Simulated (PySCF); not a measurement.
C2H7N, charge -1, doublet, at the geometry of the source list (a state made from the parent by changing its charge; the spin is typed, not shown lowest) (in this run its highest filled SCF level lies above zero, so its values depend strongly on the basis, on diffuse functions most of all); B3LYP/6-31G** (PySCF).

The PySCF input:
```python
from pyscf import gto, scf, dft

mol = gto.Mole()
mol.atom = '''
    C     1.049300    0.472900   -0.017100
    C    -0.083400   -0.535900   -0.152700
    N    -1.365900    0.145600   -0.054700
    H     2.010300   -0.017200   -0.147700
    H     0.939700    1.249600   -0.768300
    H     1.025800    0.938200    0.966100
    H     0.044500   -1.330700    0.603700
    H    -0.041800   -1.005600   -1.139700
    H    -2.128900   -0.517500   -0.138900
    H    -1.449800    0.600600    0.849200
'''
mol.basis = '6-31g**'
mol.charge = -1
mol.spin = 1
mol.verbose = 4
mol.build()

mf = dft.UKS(mol)
mf.xc = 'b3lyp'
mf.kernel()
```

Output, abridged:

```
PySCF version 2.14.0

[INPUT] verbose = 4
[INPUT] num. atoms = 10
[INPUT] num. electrons = 27
[INPUT] charge = -1
[INPUT] spin (= nelec alpha-beta = 2S) = 1
[INPUT] symmetry False subgroup None
[INPUT] Mole.unit = angstrom
[INPUT] Symbol           X                Y                Z      unit          X                Y                Z       unit  Magmom
[INPUT]  1 C      1.049300000000   0.472900000000  -0.017100000000 AA    1.982889622506   0.893651484307  -0.032314316730 Bohr   0.0
[INPUT]  2 C     -0.083400000000  -0.535900000000  -0.152700000000 AA   -0.157603158789  -1.012704230154  -0.288561179221 Bohr   0.0
[INPUT]  3 N     -1.365900000000   0.145600000000  -0.054700000000 AA   -2.581176913543   0.275144123737  -0.103368019014 Bohr   0.0
[INPUT]  4 H      2.010300000000  -0.017200000000  -0.147700000000 AA    3.798916428213  -0.032503289343  -0.279112548598 Bohr   0.0
[INPUT]  5 H      0.939700000000   1.249600000000  -0.768300000000 AA    1.775775639254   2.361401765257  -1.451876581503 Bohr   0.0
[INPUT]  6 H      1.025800000000   0.938200000000   0.966100000000 AA    1.938481058579   1.772941050067   1.825664408942 Bohr   0.0
[INPUT]  7 H      0.044500000000  -1.330700000000   0.603700000000 AA    0.084092812543  -2.514658553959   1.140827661400 Bohr   0.0
[INPUT]  8 H     -0.041800000000  -1.005600000000  -1.139700000000 AA   -0.078990552007  -1.900308590863  -2.153720864167 Bohr   0.0
[INPUT]  9 H     -2.128900000000  -0.517500000000  -0.138900000000 AA   -4.023037946587  -0.977933269462  -0.262482958702 Bohr   0.0
[INPUT] 10 H     -1.449800000000   0.600600000000   0.849200000000 AA   -2.739724935394   1.134969510414   1.604755424981 Bohr   0.0

nuclear repulsion = 83.2504627005001
number of shells = 39
number of NR pGTOs = 130
number of NR cGTOs = 77
basis = 6-31g**
ecp = {}

******** <class 'pyscf.dft.uks.UKS'> ********
method = UKS
initial guess = minao
damping factor = 0
level_shift factor = 0
DIIS = <class 'pyscf.scf.diis.CDIIS'>
diis_start_cycle = 1
diis_space = 8
diis_damp = 0
SCF conv_tol = 1e-09
SCF conv_tol_grad = None
SCF max_cycles = 50
direct_scf = True
direct_scf_tol = 1e-13
number electrons alpha = 14  beta = 13
XC library pyscf.dft.libxc version 7.1.2
    S. Lehtola, C. Steigemann, M. J. T. Oliveira, and M. A. L. Marques,  SoftwareX 7, 1–5 (2018)
XC functionals = b3lyp
    P. J. Stephens, F. J. Devlin, C. F. Chabalowski, and M. J. Frisch,  J. Phys. Chem. 98, 11623 (1994)
radial grids:
    Treutler-Ahlrichs [JCP 102, 346 (1995); DOI:10.1063/1.469408] (M4) radial grids

becke partition: Becke, JCP 88, 2547 (1988); DOI:10.1063/1.454033
pruning grids: <function nwchem_prune>
grids dens level: 3
symmetrized grids: False
atomic radii adjust function: <function treutler_atomic_radii_adjust>
small_rho_cutoff = 0
Set gradient conv threshold to 3.16228e-05
tot grids = 110800
init E= -135.212145249825

cycle= 1 E= -134.929283399004  delta_E= 0.283  |g|= 0.402  |ddm|= 5.59
cycle= 2 E= -134.870740361889  delta_E= 0.0585  |g|= 0.548  |ddm|= 2.77
cycle= 3 E= -135.017815194796  delta_E= -0.147  |g|= 0.0458  |ddm|= 1.59
cycle= 4 E= -135.018438583526  delta_E= -0.000623  |g|= 0.0294  |ddm|= 0.515
cycle= 5 E= -135.018905530611  delta_E= -0.000467  |g|= 0.00451  |ddm|= 0.256
cycle= 6 E= -135.018917695115  delta_E= -1.22e-05  |g|= 0.000914  |ddm|= 0.0554
cycle= 7 E= -135.018918407298  delta_E= -7.12e-07  |g|= 0.000319  |ddm|= 0.0108
cycle= 8 E= -135.018918524008  delta_E= -1.17e-07  |g|= 0.000147  |ddm|= 0.00678
cycle= 9 E= -135.018918541693  delta_E= -1.77e-08  |g|= 6.25e-05  |ddm|= 0.00326
cycle= 10 E= -135.018918544524  delta_E= -2.83e-09  |g|= 1.54e-05  |ddm|= 0.000654
cycle= 11 E= -135.018918544743  delta_E= -2.19e-10  |g|= 6.22e-06  |ddm|= 0.000303
Extra cycle  E= -135.018918544759  delta_E= -1.65e-11  |g|= 5.91e-06  |ddm|= 6.76e-05
converged SCF energy = -135.018918544759  <S^2> = 0.75111051  2S+1 = 2.0011102
```
